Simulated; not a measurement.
# Computed properties of CaH₂O₂

CaH$_{2}$O$_{2}$:
```yaml
crystal:
  lattice:
    - [3.49785, 0.00000, 0.00000]
    - [-1.74893, 3.02923, 0.00000]
    - [0.00000, 0.00000, 4.61807]
  atoms:
    - { symbol: Ca, position: [0.00000, 0.00000, 0.00000] }
    - { symbol: H, position: [0.66667, 0.33333, 0.54216] }
    - { symbol: H, position: [0.33333, 0.66667, 0.45784] }
    - { symbol: O, position: [0.66667, 0.33333, 0.75391] }
    - { symbol: O, position: [0.33333, 0.66667, 0.24609] }
```

Space group P-3m1 (No. 164); conventional cell a = 3.4979 Å, b = 3.4979 Å, c = 4.6181 Å, α = 90.00°, β = 90.00°, γ = 120.00°.

Method: DFT-LDA with PAW potentials. Structure relaxed to zero pressure with the same functional. Other levels are named where they apply.

Cell and energy:

| Item | Result |
|---|---|
| Volume per atom | 9.79 Å³ |
| Density | 2.51 g/cm³ |
| Formation energy from the elements (no fitted shifts) | -2.02 eV/atom |

Electronic structure:

| Property | Result |
|---|---|
| Band gap | 4.35 eV (direct) |
| Valence-band maximum | at Γ |
| Conduction-band minimum | at Γ |
| Electron effective mass | 0.44, 0.44, 0.52 mₑ (principal values) |
| Hole effective mass, band 1 of 2 at the edge | 2.9 along x, 2.6 along z (mₑ) |
| Hole effective mass, band 2 of 2 at the edge | 0.51 along x, 2.6 along z (mₑ) |
| HSE06 gap on the LDA cell | 6.40 eV |

Mechanics:

| Property | Value |
|---|---|
| Bulk modulus (Birch–Murnaghan fit) | 48.5 GPa |
| Pressure derivative B′ | 7.1 |
| Elastic constants (relaxed ions, GPa) | C11 = 121, C12 = 43.3, C13 = 22.2, C14 = 1.5, C33 = 72.5, C44 = 14.6 |
| Mechanical stability | stable (all eigenvalues of C positive) |
| Hill bulk and shear moduli | 52.0 and 25.8 GPa |
| Young's modulus | 66.3 GPa |
| Poisson's ratio | 0.29 |
| Debye temperature from the elastic constants | 497 K |

Dielectric response:

| Item | Value |
|---|---|
| Electronic dielectric constant ε∞ (DFPT) | 2.97 (xx = yy), 2.75 (zz) |
| Born charges (a third of the trace) | Ca +2.31, H +0.45, O -1.60 e |

Charges:

| Quantity | Value |
|---|---|
| Bader charges | Ca +1.54, H +0.57, O -1.34 e |

Measured values beside these (the calculation is for a static lattice, so differences also hold thermal and zero-point effects unless the basis says static lattice):

| quantity | measured | LDA | basis and source |
|---|---|---|---|
| ΔH_f (eV/atom) | -2.04 | -2.02 | room temperature; 298 K; as given in Amanda Wang, Ryan Kingsbury, Matthew McDermott et al., Scientific Reports (2021), doi:10.1038/s41598-021-94550-5 |

The first step of the workflow began from a Materials Project structure, measured or hypothetical; the Crystallography Open Database files this formula in space group No. 164, but the cells were not matched. Whether it is the stable phase at ambient conditions was not checked. The LDA relaxation kept the symmetry of its start; its stability against distortions is not shown here. A crystal of weakly bound layers computed without a dispersion correction: the cell and the soft elastic constants depend strongly on that. The references are the lowest solids computed at this level, not always the standard phases (solids in place of the gases).

Potentials: the later of the program's two PAW sets.
